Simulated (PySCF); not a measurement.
# PH3 (phosphine) at SVWN5/6-31G

Aim: the vertical ionisation energy of PH3 (phosphine) at SVWN5/6-31G, from 2 runs. Input form: a Python script.

The results are computed with PySCF 2.14.0.

5 further runs of the same task are left out: 5 set aside as unsound or not needed.

**Experimental background.**

NIST CCCBDB quotes, for the gas: dipole moment 0.58 D.

The runs below are set against these values where they give the same quantity.

## 1. The system as given

The species is PH3 (4 atoms), meant as a singlet with charge 0. SMILES: `P`. The shape is that of a PBE0-D4/def2-TZVP optimisation.

Bond lengths: P1–H2 1.420 Å, P1–H3 1.420 Å, P1–H4 1.420 Å. Angles: H2–P1–H3 93.1°, H2–P1–H4 93.1°, H3–P1–H4 93.1°.

## 2. A single-point energy at SVWN5/6-31G

Input file job.py:

```python
from pyscf import gto, dft

system = gto.M(
    atom='''
P      0.653845    -0.616996    -0.628901
H      1.192228    -0.064251     1.940749
H     -1.900120    -1.252888    -0.108092
H      0.054235     1.934135    -1.203567
''',
    max_memory=1860,
    spin=0,
    unit='bohr',
    verbose=3,
    basis='6-31g',
)

ks = dft.RKS(system, xc='svwn')
ks.conv_tol = 1e-10
ks.grids.level = 5
ks.kernel()
if not ks.converged:
    ks = ks.newton().run(ks.mo_coeff, ks.mo_occ)

etot = ks.e_tot
print('Final energy', etot)
```

Run with:

```
$ OMP_NUM_THREADS=1 python job.py
```

Standard output:

```text
converged SCF energy = -341.77907443256
Final energy -341.7790744325598
```

It took 2.1 s on 1 thread of Arm Neoverse N1, shared host; peak memory 0.13 GiB.

## 3. The doublet cation

Input file input.py:

```python
from pyscf import gto, dft

system = gto.Mole()
system.atom = [
    ('P', (0.346000, -0.326500, -0.332800)),
    ('H', (0.630900, -0.034000, 1.027000)),
    ('H', (-1.005500, -0.663000, -0.057200)),
    ('H', (0.028700, 1.023500, -0.636900)),
]
system.verbose = 4
system.basis = '6-31g'
system.charge = 1
system.spin = 1
system.max_memory = 1860
system.build()

calc0 = dft.UKS(system)
calc0.xc = 'svwn'
calc0.conv_tol = 1e-10
calc0.grids.level = 5
calc0.kernel()
if not calc0.converged:
    calc0 = calc0.newton().run(calc0.mo_coeff, calc0.mo_occ)

e_tot = calc0.e_tot
print('E(%s) = %.9f' % ('SVWN5', e_tot))
```

Run with:

```
$ OMP_NUM_THREADS=1 python input.py
```

Standard output:

```text
PySCF version 2.14.0

[INPUT] num. atoms = 4
[INPUT] num. electrons = 17
[INPUT] charge = 1
[INPUT] spin (= nelec alpha-beta = 2S) = 1
[INPUT] symmetry False subgroup None
[INPUT] Mole.unit = angstrom
[INPUT] Symbol           X                Y                Z      unit          X                Y                Z       unit  Magmom
[INPUT]  1 P      0.346000000000  -0.326500000000  -0.332800000000 AA    0.653845239100  -0.616995579670  -0.628900854255 Bohr   0.0
[INPUT]  2 H      0.630900000000  -0.034000000000   1.027000000000 AA    1.192228211988  -0.064250688235   1.940748729928 Bohr   0.0
[INPUT]  3 H     -1.005500000000  -0.663000000000  -0.057200000000 AA   -1.900119618250  -1.252888420587  -0.108092334325 Bohr   0.0
[INPUT]  4 H      0.028700000000   1.023500000000  -0.636900000000 AA    0.054235139775   1.934134688492  -1.203566568735 Bohr   0.0

nuclear repulsion = 17.5426218499292
number of shells = 13
number of NR pGTOs = 58
number of NR cGTOs = 19
basis = 6-31g
ecp = {}

******** <class 'pyscf.dft.uks.UKS'> ********
method = UKS
initial guess = minao
damping factor = 0
level_shift factor = 0
DIIS = <class 'pyscf.scf.diis.CDIIS'>
diis_start_cycle = 1
diis_space = 8
diis_damp = 0
SCF conv_tol = 1e-10
SCF conv_tol_grad = None
SCF max_cycles = 50
direct_scf = True
direct_scf_tol = 1e-13
number electrons alpha = 9  beta = 8
XC library pyscf.dft.libxc version 7.0.0
    S. Lehtola, C. Steigemann, M. J.T. Oliveira, and M. A.L. Marques.,  SoftwareX 7, 1–5 (2018)
XC functionals = svwn
    P. A. M. Dirac.,  Math. Proc. Cambridge Philos. Soc. 26, 376 (1930)
    F. Bloch.,  Z. Phys. 57, 545 (1929)
    S. H. Vosko, L. Wilk, and M. Nusair.,  Can. J. Phys. 58, 1200 (1980)
radial grids:
    Treutler-Ahlrichs [JCP 102, 346 (1995); DOI:10.1063/1.469408] (M4) radial grids

becke partition: Becke, JCP 88, 2547 (1988); DOI:10.1063/1.454033
pruning grids: <function nwchem_prune>
grids dens level: 5
symmetrized grids: False
atomic radii adjust function: <function treutler_atomic_radii_adjust>
small_rho_cutoff = 0
Set gradient conv threshold to 1e-05
tot grids = 114208
init E= -341.663195883737
[... the frontier-level lines of each cycle are left out ...]

cycle= 1 E= -341.381933116961  delta_E= 0.281  |g|= 0.117  |ddm|= 1.15
cycle= 2 E= -341.387479784309  delta_E= -0.00555  |g|= 0.0934  |ddm|= 0.39
cycle= 3 E= -341.393781005672  delta_E= -0.0063  |g|= 0.0216  |ddm|= 0.174
cycle= 4 E= -341.3942082161  delta_E= -0.000427  |g|= 0.002  |ddm|= 0.0348
cycle= 5 E= -341.394213436956  delta_E= -5.22e-06  |g|= 0.000327  |ddm|= 0.00415
cycle= 6 E= -341.394213636946  delta_E= -2e-07  |g|= 3.47e-05  |ddm|= 0.00106
cycle= 7 E= -341.394213638957  delta_E= -2.01e-09  |g|= 2.33e-06  |ddm|= 0.000105
cycle= 8 E= -341.394213638964  delta_E= -6.48e-12  |g|= 2.47e-07  |ddm|= 4.74e-06
Extra cycle  E= -341.394213638963  delta_E= 7.39e-13  |g|= 2.56e-07  |ddm|= 8.43e-07
converged SCF energy = -341.394213638963  <S^2> = 0.75112549  2S+1 = 2.0011252
E(SVWN5) = -341.394213639
```

It took 2.8 s on 1 thread of Arm Neoverse N1, shared host; peak memory 0.14 GiB.

## 4. Results

Level: SVWN5/6-31G.

```
                                          quantity          value
                         singlet PH3: total energy  -341.77907 Eh
                        singlet PH3: dipole moment         1.67 D
                          singlet PH3: HOMO energy       -6.34 eV
                          singlet PH3: LUMO energy        0.39 eV
                        singlet PH3: HOMO–LUMO gap        6.73 eV
                      doublet cation: total energy  -341.39421 Eh
doublet cation: HOMO energy (highest over α and β)      -16.17 eV
 doublet cation: LUMO energy (lowest over α and β)      -14.53 eV
                              doublet cation: ⟨S²⟩          0.751
vertical ionisation energy (to the doublet cation)      10.473 eV
```

**Reading.** Removing an electron at fixed nuclei costs 10.47 eV (1010 kJ/mol). −ε(HOMO) before ionisation, 6.34 eV, is 4.13 eV below this ionisation energy. At SVWN5/6-31G: Experiment gives 0.58 D for the dipole moment (NIST CCCBDB), so the computed value is 1.09 D (188 %) too high.
